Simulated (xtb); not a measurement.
xtb input (GFN2-xTB):

```bash
xtb mol.xyz --gfn 2 --sp --chrg 0 --uhf 2
```
mol.xyz:
```
3

O     -0.00000000    -0.00000000    -1.68048500
C     -0.00000000    -0.00000000    -0.52503293
S      0.00000000     0.00000000     1.03712985
```

Output:

```
-----------------------------------------------------------
     |                   =====================                   |
     |                           x T B                           |
     |                   =====================                   |
     |                         S. Grimme                         |
     |          Mulliken Center for Theoretical Chemistry        |
     |                    University of Bonn                     |
      -----------------------------------------------------------

   xtb is free software: you can redistribute it and/or modify it under
   the terms of the GNU Lesser General Public License as published by
   the Free Software Foundation, either version 3 of the License, or
   (at your option) any later version.

   xtb is distributed in the hope that it will be useful,
   but WITHOUT ANY WARRANTY; without even the implied warranty of
   MERCHANTABILITY or FITNESS FOR A PARTICULAR PURPOSE.  See the
   GNU Lesser General Public License for more details.

   Cite this work as:
   * C. Bannwarth, E. Caldeweyher, S. Ehlert, A. Hansen, P. Pracht,
     J. Seibert, S. Spicher, S. Grimme, WIREs Comput. Mol. Sci., 2020, 11,
     e01493. DOI: 10.1002/wcms.1493

   for GFN2-xTB:
   * C. Bannwarth, S. Ehlert and S. Grimme., J. Chem. Theory Comput., 2019,
     15, 1652-1671. DOI: 10.1021/acs.jctc.8b01176
   for GFN1-xTB:
   * S. Grimme, C. Bannwarth, P. Shushkov, J. Chem. Theory Comput., 2017,
     13, 1989-2009. DOI: 10.1021/acs.jctc.7b00118
   for GFN0-xTB:
   * P. Pracht, E. Caldeweyher, S. Ehlert, S. Grimme, ChemRxiv, 2019, preprint.
     DOI: 10.26434/chemrxiv.8326202.v1
   for GFN-FF:
   * S. Spicher and S. Grimme, Angew. Chem. Int. Ed., 2020, 59, 15665-15673.
     DOI: 10.1002/anie.202004239

   for ALPB and GBSA implicit solvation:
   * S. Ehlert, M. Stahn, S. Spicher, S. Grimme, J. Chem. Theory Comput.,
     2021, 17, 4250-4261. DOI: 10.1021/acs.jctc.1c00471

   for ddCOSMO and CPCM-X implicit solvation:
   * M. Stahn, S. Ehlert, S. Grimme, J. Phys. Chem. A,
     2023, XX, XXXX-XXXX. DOI: 10.1021/acs.jpca.3c04382

   for DFT-D4:
   * E. Caldeweyher, C. Bannwarth and S. Grimme, J. Chem. Phys., 2017,
     147, 034112. DOI: 10.1063/1.4993215
   * E. Caldeweyher, S. Ehlert, A. Hansen, H. Neugebauer, S. Spicher,
     C. Bannwarth and S. Grimme, J. Chem. Phys., 2019, 150, 154122.
     DOI: 10.1063/1.5090222
   * E. Caldeweyher, J.-M. Mewes, S. Ehlert and S. Grimme, Phys. Chem. Chem. Phys.
     2020, 22, 8499-8512. DOI: 10.1039/D0CP00502A

   for sTDA-xTB:
   * S. Grimme and C. Bannwarth, J. Chem. Phys., 2016, 145, 054103.
     DOI: 10.1063/1.4959605

   in the mass-spec context:
   * V. Asgeirsson, C. Bauer and S. Grimme, Chem. Sci., 2017, 8, 4879.
[...]
        14                          0.0515702               1.4033
       ...                                ...                  ...
        17                          1.1981792              32.6041
      -------------------------------------------------------------
                  HL-Gap            0.0000000 Eh            0.0000 eV
             Fermi-level           -0.3567213 Eh           -9.7069 eV

 transition dipole moment (au) for excitation:           8           9
     X       Y       Z
  -0.0000   0.0000   0.0000  total (au/Debye):    0.000   0.000
 dE (eV)             :    5.358
 oscillator strength :  0.29004E-12

 SCC (total)                   0 d,  0 h,  0 min,  0.005 sec
 SCC setup                      ...        0 min,  0.000 sec (  1.802%)
 Dispersion                     ...        0 min,  0.000 sec (  0.508%)
 classical contributions        ...        0 min,  0.000 sec (  0.306%)
 integral evaluation            ...        0 min,  0.001 sec ( 11.979%)
 iterations                     ...        0 min,  0.002 sec ( 35.769%)
 molecular gradient             ...        0 min,  0.001 sec ( 22.089%)
 printout                       ...        0 min,  0.001 sec ( 27.180%)

         :::::::::::::::::::::::::::::::::::::::::::::::::::::
         ::                     SUMMARY                     ::
         :::::::::::::::::::::::::::::::::::::::::::::::::::::
         :: total energy              -9.276714015129 Eh    ::
         :: gradient norm              0.119646214724 Eh/a0 ::
         :: HOMO-LUMO gap              0.000000000236 eV    ::
         ::.................................................::
         :: SCC energy                -9.374211470324 Eh    ::
         :: -> isotropic ES            0.011706295776 Eh    ::
         :: -> anisotropic ES          0.000610099625 Eh    ::
         :: -> anisotropic XC         -0.000369633396 Eh    ::
         :: -> dispersion             -0.001202134262 Eh    ::
         :: repulsion energy           0.097497455195 Eh    ::
         :: add. restraining           0.000000000000 Eh    ::
         :: total charge              -0.000000000000 e     ::
         :::::::::::::::::::::::::::::::::::::::::::::::::::::

           -------------------------------------------------
          |                Property Printout                |
           -------------------------------------------------

    * Orbital Energies and Occupations

         #    Occupation            Energy/Eh            Energy/eV
      -------------------------------------------------------------
         1        2.0000           -0.7715515             -20.9950
         2        2.0000           -0.7614104             -20.7190
         3        2.0000           -0.6275621             -17.0768
         4        2.0000           -0.5848704             -15.9151
         5        2.0000           -0.5848704             -15.9151
         6        2.0000           -0.5423340             -14.7577
         7        1.5000           -0.4551732             -12.3859
         8        1.5000           -0.4551732             -12.3859
         9        0.5000           -0.2582695              -7.0279 (HOMO)
        10        0.5000           -0.2582695              -7.0279 (LUMO)
        11                         -0.1798658              -4.8944
        12                         -0.0522255              -1.4211
Note: The following floating-point exceptions are signalling: IEEE_DENORMAL
normal termination of xtb
        13                         -0.0522255              -1.4211
        14                          0.0515702               1.4033
        15                          0.0515702               1.4033
        16                          0.4887999              13.3009
        17                          1.1981792              32.6041
      -------------------------------------------------------------
                  HL-Gap            0.0000000 Eh            0.0000 eV
             Fermi-level           -0.3567213 Eh           -9.7069 eV

     #   Z          covCN         q      C6AA      α(0)
     1   8 O        0.861    -0.223    18.436     5.757
     2   6 C        1.832     0.180    26.847     8.371
     3  16 S        0.982     0.042   137.473    19.831

 Mol. C6AA /au·bohr⁶  :        445.495952
 Mol. C8AA /au·bohr⁸  :      16578.006843
 Mol. α(0) /au        :         33.958948

Wiberg/Mayer (AO) data.
largest (>0.10) Wiberg bond orders for each atom

 ---------------------------------------------------------------------------
     #   Z sym  total        # sym  WBO       # sym  WBO       # sym  WBO
 ---------------------------------------------------------------------------
     1   8 O    1.982 --     2 C    1.908
     2   6 C    3.246 --     1 O    1.908     3 S    1.338
     3  16 S    1.413 --     2 C    1.338
 ---------------------------------------------------------------------------

Topologies differ in total number of bonds
Writing topology from bond orders to xtbtopo.mol

molecular dipole:
                 x           y           z       tot (Debye)
 q only:        0.000       0.000       0.611
   full:        0.000       0.000       0.452       1.148
molecular quadrupole (traceless):
                xx          xy          yy          xz          yz          zz
 q only:        0.952       0.000       0.952       0.000       0.000      -1.905
  q+dip:        1.869       0.000       1.869       0.000       0.000      -3.738
   full:        2.261      -0.000       2.261       0.000       0.000      -4.522

           -------------------------------------------------
          | TOTAL ENERGY               -9.276714015129 Eh   |
          | GRADIENT NORM               0.119646214724 Eh/α |
          | HOMO-LUMO GAP               0.000000000236 eV   |
           -------------------------------------------------

------------------------------------------------------------------------
------------------------------------------------------------------------
 total:
 SCF:
```
